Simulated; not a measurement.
# Si₂H₃ (doublet): correlated methods under varied settings at twist about Si1–Si2 = 47.9°

Aim: run Si₂H₃ (doublet) at one geometry under a spread of methods and options, and see what each costs and gives.

Method: the settings change from run to run; program: unnamed code, Gaussian basis.

16 further runs of the same task are left out: 10 that didn't finish, 6 set aside as unsound or not needed.

### 1 What is computed

The geometry derives from a PBE0/def2-TZVP stationary point (not a proven minimum). One half is turned about the bond named; the halves are rigid.

5 atoms, charge 0, spin multiplicity 2.

Atoms are counted from 1 here; the program's logs count them from 0.

Bond lengths: Si1–Si2 2.282 Å, Si1–H3 1.492 Å, Si1–H4 1.491 Å, Si2–H5 1.528 Å. Angles: Si2–Si1–H3 129.4°, Si2–Si1–H4 123.7°, H3–Si1–H4 106.9°, Si1–Si2–H5 86.8°.

### 2 HF/cc-pVDZ

The input, in.yaml:

```yaml
crystal:
  periodic: [false, false, false]
  atoms:
    - {symbol: Si, position_ang: [-0.019270, 0.032070, 1.089365]}
    - {symbol: Si, position_ang: [-0.019270, -0.068345, -1.190067]}
    - {symbol: H, position_ang: [-0.019270, 1.225184, 1.985373]}
    - {symbol: H, position_ang: [-0.019270, -1.171486, 1.969355]}
    - {symbol: H, position_ang: [1.112456, 0.957060, -1.148758]}
basis:
  gaussian: {orbitals: cc-pVDZ}
magnetization: {spin_polarized: false, initial_magnetization: 1}
hamiltonian: {xc: hf, pseudopotentials: {relativity: scalar}}
output: {orbitals: {seedname: orbitals}}
```

Started as:

```console
> dft run in.yaml --threads 1 --pin off --events-out ev --progress --plain --max-ram 2393MiB
```

The program printed:

```text
Functional definition: HF
  name "HF"
  cite "Fock, Z. Phys. 61, 126 (1930) doi:10.1007/BF01340294"
  parent pbe
  exchange = exact_x
  correlation = 0
497 factors; integrals over basis functions are off by at most 1.3e-3 eV
mean field evaluation 1: about -15797.8785 eV, gradient 9.6e0 eV
mean field evaluation 2: about -15797.8817 eV, gradient 9.6e0 eV
mean field evaluation 4: about -15798.5746 eV, gradient 9.2e-1 eV
mean field evaluation 8: about -15798.5982 eV, gradient 2.5e-1 eV
mean field evaluation 16: about -15797.3323 eV, gradient 5.8e0 eV
mean field evaluation 32: about -15794.5741 eV, gradient 1.6e1 eV
mean field -15798.60352249 eV, -580.5879707734 hartree, gradient 1.5e-5 eV, S^2 0.750000; 0 other end points of the search recorded, 0 dependent functions left out
reference -15798.60352249 eV, -580.5879707734 hartree; 16, 15 occupied and 35, 36 virtual orbitals, 497 factors
Total energy: -15798.60352249 eV, -580.5879707734 hartree
Relativity: scalar
```

It took 0.51 s on 1 thread of Intel Xeon Platinum 8488C, shared host.

### 3 MP2 on UHF/cc-pVDZ

Changes to in.yaml since step 2:

```diff
@@ -10,4 +10,3 @@
   gaussian: {orbitals: cc-pVDZ}
-magnetization: {spin_polarized: false, initial_magnetization: 1}
-hamiltonian: {xc: hf, pseudopotentials: {relativity: scalar}}
-output: {orbitals: {seedname: orbitals}}
+magnetization: {spin_polarized: true, initial_magnetization: 1}
+correlation: {method: mp2, electrons: all}
```

Launched as before.

The program printed:

```text
Functional definition: HF
  name "HF"
  cite "Fock, Z. Phys. 61, 126 (1930) doi:10.1007/BF01340294"
  parent pbe
  exchange = exact_x
  correlation = 0
497 factors; integrals over basis functions are off by at most 1.3e-3 eV
mean field evaluation 1: about -15768.3437 eV, gradient 7.3e0 eV
mean field evaluation 2: about -15768.3470 eV, gradient 7.3e0 eV
mean field evaluation 4: about -15769.1490 eV, gradient 9.3e-1 eV
mean field evaluation 8: about -15769.2576 eV, gradient 2.9e-1 eV
mean field evaluation 16: about -15769.2742 eV, gradient 2.5e-6 eV
mean field -15769.27415277 eV, -579.5101363164 hartree, gradient 2.5e-6 eV, S^2 0.987027; 2 other end points of the search recorded, 0 dependent functions left out
reference -15769.27415277 eV, -579.5101363164 hartree; 16, 15 occupied and 35, 36 virtual orbitals, 497 factors
second order -4.89586156 eV of doubles, -0.00000000 eV of singles
Total energy: -15774.17001433 eV, -579.6900559101 hartree
```

It took 0.51 s on 1 thread of Intel Xeon Platinum 8488C, shared host.

From the report: ⟨S²⟩ of the determinant 0.987 (pure doublet: 0.75).

### 4 MP2 on UHF/def2-SVP

Changes to in.yaml since step 3:

```diff
@@ -9,4 +9,6 @@
 basis:
-  gaussian: {orbitals: cc-pVDZ}
+  gaussian: {orbitals: def2-SVP}
 magnetization: {spin_polarized: true, initial_magnetization: 1}
-correlation: {method: mp2, electrons: all}
+correlation: {method: mp2, electrons: outside_noble_gas}
+scf: {lower_state_search: off}
+output: {forces: true}
```

Launched as before.

The program printed, cut to the lines that bear on the results:

```text
Functional definition: HF
  name "HF"
  cite "Fock, Z. Phys. 61, 126 (1930) doi:10.1007/BF01340294"
  parent pbe
[...]
489 factors; integrals over basis functions are off by at most 1.2e-3 eV
[...]
mean field -15764.19637586 eV, -579.3235314566 hartree, gradient 4.7e-6 eV, S^2 0.992641; 0 other end points of the search recorded, 0 dependent functions left out
10 core orbitals not correlated: weight in the atoms' cores, before any rotation towards them, 1.000 or more for the frozen orbitals, at most 0.000 for the correlated occupied ones
reference -15764.19637586 eV, -579.3235314566 hartree; 6, 5 occupied and 35, 36 virtual orbitals, 489 factors
second order -4.48564208 eV of doubles, -0.00000000 eV of singles
[...]
Total energy: -15768.68201794 eV, -579.4883757626 hartree
Atom 0 at    -0.019270     0.032070     1.089365 Å, force     0.246320    -0.119069    -0.062719 eV/Å
Atom 1 at    -0.019270    -0.068345    -1.190067 Å, force     0.302773    -0.189239     0.253488 eV/Å
Atom 2 at    -0.019270     1.225184     1.985373 Å, force     0.193245    -0.066784    -0.131279 eV/Å
Atom 3 at    -0.019270    -1.171486     1.969355 Å, force    -0.372188     0.104953    -0.045282 eV/Å
Atom 4 at     1.112456     0.957060    -1.148758 Å, force    -0.370150     0.270139    -0.014208 eV/Å
Dipole moment:     0.018727     0.069814     0.296839 e Å
Checks for a lower state left out: starts, cluster_reference, orbital_swaps, neighbouring_geometries, increment
```

Wall time 0.69 s (1 thread of Intel Xeon Platinum 8488C, shared host).

From the report: ⟨S²⟩ of the determinant 0.993 (pure doublet: 0.75).

### 5 CCSD(T)/cc-pVDZ

Changes to in.yaml since step 4:

```diff
@@ -9,6 +9,6 @@
 basis:
-  gaussian: {orbitals: def2-SVP}
-magnetization: {spin_polarized: true, initial_magnetization: 1}
-correlation: {method: mp2, electrons: outside_noble_gas}
-scf: {lower_state_search: off}
+  gaussian: {orbitals: cc-pVDZ}
+magnetization: {spin_polarized: false, initial_magnetization: 1}
+hamiltonian: {xc: {name: PBE0}}
+correlation: {method: ccsd_t, electrons: valence}
 output: {forces: true}
```

Same command.

The program printed, cut to the lines that bear on the results:

```text
Functional definition: PBE0
  name "PBE0"
  cite "Adamo & Barone, J. Chem. Phys. 110, 6158 (1999) doi:10.1063/1.478522"
  cite "Perdew, Burke & Ernzerhof, Phys. Rev. Lett. 77, 3865 (1996) doi:10.1103/PhysRevLett.77.3865"
  parent pbe
[...]
497 factors; integrals over basis functions are off by at most 1.3e-3 eV
[...]
mean field -15794.28024932 eV, -580.4290934147 hartree, gradient 4.3e-6 eV, S^2 0.750000; 2 other end points of the search recorded, 0 dependent functions left out
[...]
10 core orbitals not correlated: weight in the atoms' cores, before any rotation towards them, 1.000 or more for the frozen orbitals, at most 0.000 for the correlated occupied ones
reference -15768.71686164 eV, -579.4896562450 hartree; 6, 5 occupied and 35, 36 virtual orbitals, 497 factors
second order -5.12755857 eV of doubles, -0.23928930 eV of singles
cycle   1  -5.98380480 eV  change   -6.2e-1 eV  update   7.6e-2
[...]
cycle  19  -6.27873807 eV  change    1.1e-7 eV  update   3.1e-7
perturbative correction -0.23597938 eV, -0.0086720823 hartree
[...]
Total energy: -15775.23157909 eV, -579.7290676956 hartree
Atom 0 at    -0.019270     0.032070     1.089365 Å, force     0.320840    -0.125992     0.176262 eV/Å
Atom 1 at    -0.019270    -0.068345    -1.190067 Å, force     0.067697    -0.253251    -0.202228 eV/Å
Atom 2 at    -0.019270     1.225184     1.985373 Å, force     0.080763     0.142858     0.021747 eV/Å
Atom 3 at    -0.019270    -1.171486     1.969355 Å, force    -0.347279    -0.112342     0.105348 eV/Å
Atom 4 at     1.112456     0.957060    -1.148758 Å, force    -0.122021     0.348727    -0.101130 eV/Å
Dipole moment:    -0.009888     0.036803     0.190260 e Å
```

Run time: 6.5 s. Hardware: 1 thread of Intel Xeon Platinum 8488C, shared host.

From the report: correlation -6.5147 eV; T1 0.024; largest double amplitude 0.06. The orbitals are Kohn-Sham ones, so correlation energy and T1 don't compare with those on Hartree-Fock orbitals.

### 6 CCSD/def2-SVP

Changes to in.yaml since step 5:

```diff
@@ -9,6 +9,7 @@
 basis:
-  gaussian: {orbitals: cc-pVDZ}
-magnetization: {spin_polarized: false, initial_magnetization: 1}
+  gaussian: {orbitals: def2-SVP}
+magnetization: {spin_polarized: true, initial_magnetization: 1}
 hamiltonian: {xc: {name: PBE0}}
-correlation: {method: ccsd_t, electrons: valence}
-output: {forces: true}
+correlation: {method: ccsd, electrons: outside_noble_gas, diis_vectors: 4}
+accuracy: high
+scf: {omitted_lower_state_checks: [cluster_reference]}
```

The command is unchanged.

The program printed, cut to the lines that bear on the results:

```text
Functional definition: PBE0
  name "PBE0"
  cite "Adamo & Barone, J. Chem. Phys. 110, 6158 (1999) doi:10.1063/1.478522"
  cite "Perdew, Burke & Ernzerhof, Phys. Rev. Lett. 77, 3865 (1996) doi:10.1103/PhysRevLett.77.3865"
  parent pbe
[...]
981 factors; integrals over basis functions are off by at most 3.9e-9 eV
[...]
mean field -15789.31190903 eV, -580.2465102769 hartree, gradient 4.6e-8 eV, S^2 0.784540; 2 other end points of the search recorded, 0 dependent functions left out
10 core orbitals not correlated: weight in the atoms' cores, before any rotation towards them, 1.000 or more for the frozen orbitals, at most 0.000 for the correlated occupied ones
reference -15763.77923579 eV, -579.3082018420 hartree; 6, 5 occupied and 35, 36 virtual orbitals, 981 factors
second order -4.97172671 eV of doubles, -0.19181480 eV of singles
cycle   1  -5.77158615 eV  change   -6.1e-1 eV  update   7.3e-2
[...]
cycle  35  -6.05999982 eV  change  -3.4e-10 eV  update  9.5e-10
Total energy: -15769.83923561 eV, -579.5309027276 hartree
Checks for a lower state left out: cluster_reference
```

Wall time 7 s (1 thread of Intel Xeon Platinum 8488C, shared host).

From the report: ⟨S²⟩ of the determinant 0.785 (pure doublet: 0.75); correlation -6.0600 eV; T1 0.015; largest double amplitude 0.06. The orbitals are Kohn-Sham ones, so correlation energy and T1 don't compare with those on Hartree-Fock orbitals.

### 7 HF/def2-SVP

Changes to in.yaml since step 6:

```diff
@@ -11,5 +11,4 @@
 magnetization: {spin_polarized: true, initial_magnetization: 1}
-hamiltonian: {xc: {name: PBE0}}
-correlation: {method: ccsd, electrons: outside_noble_gas, diis_vectors: 4}
-accuracy: high
-scf: {omitted_lower_state_checks: [cluster_reference]}
+hamiltonian: {xc: hf}
+scf: {lower_state_search: light}
+output: {orbitals: {seedname: orbitals}}
```

Launched as before.

The program printed:

```text
Functional definition: HF
  name "HF"
  cite "Fock, Z. Phys. 61, 126 (1930) doi:10.1007/BF01340294"
  parent pbe
  exchange = exact_x
  correlation = 0
489 factors; integrals over basis functions are off by at most 1.2e-3 eV
mean field evaluation 1: about -15763.2898 eV, gradient 7.3e0 eV
mean field evaluation 2: about -15763.2902 eV, gradient 7.3e0 eV
mean field evaluation 4: about -15764.0644 eV, gradient 9.7e-1 eV
mean field evaluation 8: about -15764.1787 eV, gradient 3.0e-1 eV
mean field evaluation 16: about -15757.6459 eV, gradient 1.4e1 eV
mean field evaluation 32: about -15763.7521 eV, gradient 1.7e0 eV
mean field -15764.19637586 eV, -579.3235314566 hartree, gradient 1.6e-5 eV, S^2 0.992641; 0 other end points of the search recorded, 0 dependent functions left out
reference -15764.19637586 eV, -579.3235314566 hartree; 16, 15 occupied and 35, 36 virtual orbitals, 489 factors
Total energy: -15764.19637586 eV, -579.3235314566 hartree
```

Wall time 0.6 s (1 thread of Intel Xeon Platinum 8488C, shared host).

From the report: ⟨S²⟩ of the determinant 0.993 (pure doublet: 0.75).

### 8 CISD/cc-pVDZ

Changes to in.yaml since step 7:

```diff
@@ -9,6 +9,5 @@
 basis:
-  gaussian: {orbitals: def2-SVP}
-magnetization: {spin_polarized: true, initial_magnetization: 1}
-hamiltonian: {xc: hf}
-scf: {lower_state_search: light}
-output: {orbitals: {seedname: orbitals}}
+  gaussian: {orbitals: cc-pVDZ}
+magnetization: {spin_polarized: false, initial_magnetization: 1}
+correlation: {active_space: {ras: {orbitals: [5, 1, 35], electrons: 11, max_holes: 2, max_particles: 2}, fixed_orbitals: true}}
+output: {forces: true}
```

The command is unchanged.

The program printed, cut to the lines that bear on the results:

```text
Functional definition: HF
  name "HF"
  cite "Fock, Z. Phys. 61, 126 (1930) doi:10.1007/BF01340294"
  parent pbe
[...]
497 factors; integrals over basis functions are off by at most 1.3e-3 eV
[...]
mean field -15769.07472207 eV, -579.5028073732 hartree, gradient 1.8e-6 eV, S^2 0.750000; 2 other end points of the search recorded, 0 dependent functions left out
reference -15769.07472207 eV, -579.5028073732 hartree; 16, 15 occupied and 35, 36 virtual orbitals, 497 factors
state -15774.51728585 eV, -579.7028179030 hartree
[...]
Total energy: -15774.51728585 eV, -579.7028179030 hartree
Atom 0 at    -0.019270     0.032070     1.089365 Å, force     0.178057    -0.110696     0.252617 eV/Å
Atom 1 at    -0.019270    -0.068345    -1.190067 Å, force     0.208969    -0.266452    -0.165157 eV/Å
Atom 2 at    -0.019270     1.225184     1.985373 Å, force     0.183869     0.048362    -0.037818 eV/Å
Atom 3 at    -0.019270    -1.171486     1.969355 Å, force    -0.341880    -0.022914     0.038601 eV/Å
Atom 4 at     1.112456     0.957060    -1.148758 Å, force    -0.229015     0.351700    -0.088243 eV/Å
Dipole moment:    -0.006817     0.048234     0.227481 e Å
```

Run time: 4.8 s. Hardware: 1 thread of Intel Xeon Platinum 8488C, shared host.

From the report: 80,541 determinants.

### 9 MP2 on UHF/cc-pVDZ

Changes to in.yaml since step 8:

```diff
@@ -10,4 +10,4 @@
   gaussian: {orbitals: cc-pVDZ}
-magnetization: {spin_polarized: false, initial_magnetization: 1}
-correlation: {active_space: {ras: {orbitals: [5, 1, 35], electrons: 11, max_holes: 2, max_particles: 2}, fixed_orbitals: true}}
+magnetization: {spin_polarized: true, initial_magnetization: 1}
+correlation: {method: mp2, electrons: valence}
 output: {forces: true}
```

Same command.

The program printed, cut to the lines that bear on the results:

```text
Functional definition: HF
  name "HF"
  cite "Fock, Z. Phys. 61, 126 (1930) doi:10.1007/BF01340294"
  parent pbe
[...]
497 factors; integrals over basis functions are off by at most 1.3e-3 eV
[...]
mean field -15769.27415277 eV, -579.5101363164 hartree, gradient 2.5e-6 eV, S^2 0.987027; 2 other end points of the search recorded, 0 dependent functions left out
10 core orbitals not correlated: weight in the atoms' cores, before any rotation towards them, 1.000 or more for the frozen orbitals, at most 0.000 for the correlated occupied ones
reference -15769.27415277 eV, -579.5101363164 hartree; 6, 5 occupied and 35, 36 virtual orbitals, 497 factors
second order -4.53991472 eV of doubles, -0.00000000 eV of singles
[...]
Total energy: -15773.81406749 eV, -579.6769751049 hartree
Atom 0 at    -0.019270     0.032070     1.089365 Å, force     0.228143    -0.086941    -0.042399 eV/Å
Atom 1 at    -0.019270    -0.068345    -1.190067 Å, force     0.180094    -0.323547     0.008763 eV/Å
Atom 2 at    -0.019270     1.225184     1.985373 Å, force     0.201498     0.040955    -0.021701 eV/Å
Atom 3 at    -0.019270    -1.171486     1.969355 Å, force    -0.363488    -0.012210     0.054190 eV/Å
Atom 4 at     1.112456     0.957060    -1.148758 Å, force    -0.246247     0.381744     0.001146 eV/Å
Dipole moment:     0.012157     0.063118     0.297418 e Å
```

Wall time 1.1 s (1 thread of Intel Xeon Platinum 8488C, shared host).

From the report: ⟨S²⟩ of the determinant 0.987 (pure doublet: 0.75).

### 10 CCSDT on UHF/STO-3G

Changes to in.yaml since step 9:

```diff
@@ -9,5 +9,5 @@
 basis:
-  gaussian: {orbitals: cc-pVDZ}
+  gaussian: {orbitals: STO-3G}
 magnetization: {spin_polarized: true, initial_magnetization: 1}
-correlation: {method: mp2, electrons: valence}
+correlation: {method: ccsdt, electrons: all}
 output: {forces: true}
```

Launched as before.

The program printed, cut to the lines that bear on the results:

```text
Functional definition: HF
  name "HF"
  cite "Fock, Z. Phys. 61, 126 (1930) doi:10.1007/BF01340294"
  parent pbe
[...]
354 factors; integrals over basis functions are off by at most 2.7e-8 eV
[...]
mean field -15586.84961757 eV, -572.8061582997 hartree, gradient 1.4e-6 eV, S^2 0.932385; 6 other end points of the search recorded, 0 dependent functions left out
determinant -15586.84961757 eV, -572.8061582997 hartree, with singles and doubles -15589.58835617 eV, -572.9068050869 hartree
determinant -15585.77822079 eV, -572.7667851941 hartree, with singles and doubles -15588.49294914 eV, -572.8665496209 hartree
determinant -15585.70954207 eV, -572.7642612977 hartree, with singles and doubles -15589.13676619 eV, -572.8902094612 hartree
determinant -15584.74649461 eV, -572.7288699564 hartree, with singles and doubles -15587.42099836 eV, -572.8271561565 hartree
[...]
determinant -15585.70954207 eV, -572.7642612977 hartree, with singles and doubles -15589.43979436 eV, -572.9013455407 hartree
reference -15586.84961757 eV, -572.8061582997 hartree; 16, 15 occupied and 5, 6 virtual orbitals, 354 factors
second order -1.78704555 eV of doubles, -0.00000000 eV of singles
cycle   1  -2.28423603 eV  change   -5.0e-1 eV  update   8.0e-2
[...]
cycle  28  -2.82269915 eV  change    3.2e-8 eV  update   6.5e-7
[...]
Total energy: -15589.67231673 eV, -572.9098905803 hartree
Atom 0 at    -0.019270     0.032070     1.089365 Å, force     0.275768    -0.303342     0.314232 eV/Å
Atom 1 at    -0.019270    -0.068345    -1.190067 Å, force     0.766117     0.392775     1.041887 eV/Å
Atom 2 at    -0.019270     1.225184     1.985373 Å, force     0.091947    -0.586316    -0.565349 eV/Å
Atom 3 at    -0.019270    -1.171486     1.969355 Å, force    -0.398131     0.645831    -0.465878 eV/Å
Atom 4 at     1.112456     0.957060    -1.148758 Å, force    -0.735700    -0.148949    -0.324892 eV/Å
Dipole moment:    -0.054738    -0.012537    -0.087937 e Å
```

It took 22 s on 1 thread of Intel Xeon Platinum 8488C, shared host; peak memory 0.35 GiB.

From the report: ⟨S²⟩ of the determinant 0.932 (pure doublet: 0.75); correlation -2.8227 eV; T1 0.030; largest double amplitude 0.11.

### 11 The runs in one table


| level | correlated | functions | energy (eV) | from UCCSDT(Q) (meV) | time |
| --- | --- | --- | --- | --- | --- |
| HF/cc-pVDZ (relativity set) |  | 51 | -15798.6035 |  | 0.51 s |
| MP2 on UHF/cc-pVDZ | all | 51 | -15774.1700 |  | 0.51 s |
| MP2 on UHF/def2-SVP | outside noble gas | 51 | -15768.6820 |  | 0.69 s |
| CCSD(T)/cc-pVDZ (on PBE0 orbitals) | valence | 51 | -15775.2316 | 128.7 | 6.5 s |
| CCSD/def2-SVP (on PBE0 orbitals) | outside noble gas | 51 | -15769.8392 |  | 7 s |
| HF/def2-SVP |  | 51 | -15764.1964 |  | 0.6 s |
| CISD/cc-pVDZ | valence | 51 | -15774.5173 |  | 4.8 s |
| MP2 on UHF/cc-pVDZ | valence | 51 | -15773.8141 | 1546.3 | 1.1 s |
| CCSDT on UHF/STO-3G | all | 21 | -15589.6723 |  | 22 s |

### 12 Results

| quantity | value |
| --- | --- |
| runs | 9 |
| quickest | HF/cc-pVDZ (relativity set), 0.51 s |
| slowest | CCSDT on UHF/STO-3G, 22 s |

Total energies in different bases, with other cores or another treatment of relativity can't be set against each other. CCSDT on UHF/STO-3G took 44 times as long as HF/cc-pVDZ (relativity set); the jobs differ in more than the method. Among the correlated runs with a miss given, it spans +129 to +1546 meV. Cores frozen from Kohn-Sham orbitals shift the total energy.
